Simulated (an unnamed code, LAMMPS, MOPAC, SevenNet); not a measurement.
How well does each level of theory give the elastic constant C66 of rutile SnO2?

Reference value: 207 GPa (measured, temperature not stated, not corrected to a static lattice; as tabulated in Oses et al. (2018), arXiv:1811.08464).

| level (code) | value (GPa) | cell (Å³/atom) |
|---|---|---|
| ionic model woodley1999 (rigid ions, LAMMPS) | 307 | 11.91 |
| PM7 semi-empirical Hartree-Fock (MOPAC) | 167 | 11.47 |
| SevenNet-l3i5 | 167 | 12.61 |
| LDA (unnamed code) | 204 | 11.86 |
| PBE (unnamed code) | 177 | 12.58 |
| PBE+SOC (unnamed code) | 177 | 12.57 |
| PBEsol (unnamed code) | ___ | 12.18 |
| r²SCAN+SOC (unnamed code) | 205 | 12.08 |
| HSE06 (unnamed code) | 206 | 12.02 |

### Question
Fill in the missing entries.

### Answer

- PBEsol (unnamed code), value (GPa): 191

Differences against the reference: ionic model woodley1999 +48 %, PM7 semi-empirical Hartree-Fock (MOPAC) -19.3 %, SevenNet-l3i5 -19.3 %, LDA -1.4 %, PBE -14.5 %, PBE+SOC -14.5 %, PBEsol -7.7 %, r²SCAN+SOC -1.0 %, HSE06 -0.5 %.

The reference's temperature isn't stated, so close values are not ranked against it. Off by more than 25 %, or 35 % on the side where a correction would as a rule narrow the miss (bounds picked here): ionic model woodley1999 (+48 %).

The measured value isn't corrected to a static lattice, so vibrations enter the comparison.  PM7 semi-empirical Hartree-Fock (MOPAC): the method was fitted mainly to molecules. PM7 semi-empirical Hartree-Fock (MOPAC): the run uses a supercell at the zone centre in place of a k mesh. Each level is taken at its own relaxed cell. Cutoffs differ between the levels. The unnamed code's density-functional and Hartree–Fock values are scalar-relativistic unless marked +SOC, with PAW data made under PBE.

Empirical potentials (ionic model woodley1999) are fitted to chosen data: where that held the value shown, agreement is built in, and what lay outside the fit can be far off. Machine-learned potentials (SevenNet-l3i5) are trained on DFT data: a solid inside that data is no test of them.

Differences are worked out from the printed values.
